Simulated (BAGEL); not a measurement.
# CH2ClF (chlorofluoromethane) at HF/3-21G (density fitting with cc-pvqz-jkfit)

Aim: the vertical electron affinity of CH2ClF (chlorofluoromethane) at HF/3-21G (density fitting with cc-pvqz-jkfit), from 2 runs. 

The calculation is run with BAGEL 1.2.2.

2 further runs of the same task are left out: 2 set aside as unsound or not needed. Runs told in other sessions of the task aren't counted.

**What was measured.**

From NIST CCCBDB, for the gas: dipole moment 1.82 D.

How close the calculation comes is told below.

## 1. The molecule

The species is CH2ClF (5 atoms), meant as a singlet with charge 0. As SMILES, `FCCl`. The coordinates come from a PBE0-D4/def2-TZVP relaxation.

Bond lengths: F1–C2 1.355 Å, C2–Cl3 1.766 Å, C2–H4 1.089 Å, C2–H5 1.089 Å. Angles: F1–C2–Cl3 110.5°, F1–C2–H4 109.3°, F1–C2–H5 109.3°, Cl3–C2–H4 107.8°, Cl3–C2–H5 107.8°, H4–C2–H5 112.3°.

## 2. A single-point energy at HF/3-21G (density fitting with cc-pvqz-jkfit)

Input file calc.json:

```json
{ "bagel": [

{
  "title": "molecule",
  "basis": "3-21g",
  "df_basis": "cc-pvqz-jkfit",
  "angstrom": true,
  "geometry": [
    { "atom": "F", "xyz": [      -0.970450,       0.560520,       0.766500 ] },
    { "atom": "C", "xyz": [       0.083560,       0.089320,       0.058070 ] },
    { "atom": "Cl", "xyz": [      -0.422970,      -1.232890,      -0.998060 ] },
    { "atom": "H", "xyz": [       0.832130,      -0.302600,       0.745580 ] },
    { "atom": "H", "xyz": [       0.477720,       0.885670,      -0.572080 ] }
  ]
},

{ "title": "hf" },

{ "title": "print", "file": "orbitals.molden", "orbitals": true }

]}
```

The run is started by

```sh
$ BAGEL_NUM_THREADS=1 BAGEL calc.json > calc.out
```

What it wrote:

```text
* using 1 threads per process

  ===============================================================
  ===============================================================

  *** Geometry ***

  { "atom" : "F", "xyz" : [     -1.833885,      1.059229,      1.448475 ] },
  { "atom" : "C", "xyz" : [      0.157906,      0.168790,      0.109736 ] },
  { "atom" : "Cl", "xyz" : [     -0.799297,     -2.329824,     -1.886060 ] },
  { "atom" : "H", "xyz" : [      1.572498,     -0.571831,      1.408942 ] },
  { "atom" : "H", "xyz" : [      0.902760,      1.673674,     -1.081075 ] },

  Number of auxiliary basis functions:      462

  Since a DF basis is specified, we compute 2- and 3-index integrals:
    o Being stored without compression. Storage requirement is 0.005 GB

  Number of basis functions:       35
  Number of electrons      :       34

    * METHOD: MOLECULE                             0.15

  *** RHF ***

  === Nuclear Repulsion ===
   101.6698891955

      * DIIS with orbital gradients will be used.

  === RHF iteration (3-21g) ===
      0       -594.90544836          0.02731289           0.02
      1       -594.96741034          0.01590184           0.02
      2       -594.98772083          0.00166988           0.02
      3       -594.98826855          0.00034497           0.02
      4       -594.98830007          0.00014871           0.02
      5       -594.98830518          0.00002557           0.02
      6       -594.98830536          0.00000557           0.02
      7       -594.98830537          0.00000134           0.02
      8       -594.98830537          0.00000024           0.02
      9       -594.98830537          0.00000008           0.02
     10       -594.98830537          0.00000004           0.02
     11       -594.98830537          0.00000001           0.02
     12       -594.98830537          0.00000000           0.02
    * SCF iteration converged.

    * Permanent dipole moment:
           (   -0.899006,    -0.367010,    -0.089162) a.u.

    * METHOD: HF                                   0.29

    * METHOD: PRINT                                0.00

  ===============================================================
```

It took 0.58 s on 1 thread of Arm Neoverse V1, shared host.

## 3. The doublet anion

Input file input.json:

```json
{ "bagel": [

{
  "title": "molecule",
  "basis": "3-21g",
  "df_basis": "cc-pvqz-jkfit",
  "angstrom": true,
  "geometry": [
    { "atom": "F", "xyz": [   -0.970450,    0.560520,    0.766500 ] },
    { "atom": "C", "xyz": [    0.083560,    0.089320,    0.058070 ] },
    { "atom": "Cl", "xyz": [   -0.422970,   -1.232890,   -0.998060 ] },
    { "atom": "H", "xyz": [    0.832130,   -0.302600,    0.745580 ] },
    { "atom": "H", "xyz": [    0.477720,    0.885670,   -0.572080 ] }
  ]
},
{ "title": "uhf", "charge": -1, "nopen": 1 },
{ "title": "print", "file": "orbitals.molden", "orbitals": true }

]}
```

The run is started by

```sh
$ BAGEL_NUM_THREADS=1 BAGEL input.json > input.out
```

What it wrote:

```text
* using 1 threads per process

  ===============================================================
  ===============================================================

  *** Geometry ***

  { "atom" : "F", "xyz" : [     -1.833885,      1.059229,      1.448475 ] },
  { "atom" : "C", "xyz" : [      0.157906,      0.168790,      0.109736 ] },
  { "atom" : "Cl", "xyz" : [     -0.799297,     -2.329824,     -1.886060 ] },
  { "atom" : "H", "xyz" : [      1.572498,     -0.571831,      1.408942 ] },
  { "atom" : "H", "xyz" : [      0.902760,      1.673674,     -1.081075 ] },

  Number of auxiliary basis functions:      462

  Since a DF basis is specified, we compute 2- and 3-index integrals:
    o Being stored without compression. Storage requirement is 0.005 GB

  Number of basis functions:       35
  Number of electrons      :       34

    * METHOD: MOLECULE                             0.14

  *** Open-shell HF ***

  === Nuclear Repulsion ===
   101.6698891955

      * DIIS with orbital gradients will be used.

  === UHF iteration (3-21g) ===
      0       -594.74961219          0.04642738           0.04
      1       -594.81519149          0.02239181           0.03
      2       -594.82584017          0.01126276           0.03
      3       -594.82892441          0.00131124           0.03
      4       -594.82939643          0.00049816           0.04
      5       -594.82957572          0.00027081           0.04
      6       -594.82967916          0.00007371           0.04
      7       -594.82969039          0.00003445           0.04
      8       -594.82969324          0.00001495           0.04
      9       -594.82969373          0.00001173           0.03
     10       -594.82969404          0.00000618           0.03
     11       -594.82969411          0.00000196           0.03
     12       -594.82969411          0.00000090           0.03
     13       -594.82969411          0.00000025           0.04
     14       -594.82969411          0.00000013           0.03
     15       -594.82969411          0.00000007           0.03
     16       -594.82969411          0.00000003           0.03
     17       -594.82969411          0.00000001           0.03
     18       -594.82969412          0.00000001           0.03
    * SCF iteration converged.

    * S^2 (UHF) is 0.7569

    * Permanent dipole moment:
           (   -0.333058,    -0.657658,    -0.503494) a.u.

    * METHOD: UHF                                  0.73

    * METHOD: PRINT                                0.00

  ===============================================================
```

Run time: 1 s. Hardware: 1 thread of Arm Neoverse V1, shared host.

## 4. Summary of results

At HF/3-21G (density fitting with cc-pvqz-jkfit):

| quantity | value |
| --- | --- |
| singlet CH2ClF: total energy | -594.98831 Eh |
| singlet CH2ClF: dipole moment | 2.48 D |
| singlet CH2ClF: HOMO energy | -12.45 eV |
| singlet CH2ClF: LUMO energy | 5.28 eV |
| singlet CH2ClF: HOMO–LUMO gap | 17.73 eV |
| doublet anion: total energy | -594.82969 Eh |
| doublet anion: ⟨S²⟩ | 0.757 |
| vertical electron affinity (to the doublet anion) | -4.316 eV |

In words: The anion lies 4.32 eV (416 kJ/mol) above the neutral: the electron isn't bound at this level, and such a value depends on the basis. Without diffuse functions anions come out too high. Hartree–Fock misses the correlation that binds many anions. At HF/3-21G: Experiment gives 1.82 D for the dipole moment (NIST CCCBDB), so the computed value is 0.66 D (36 %) too high.
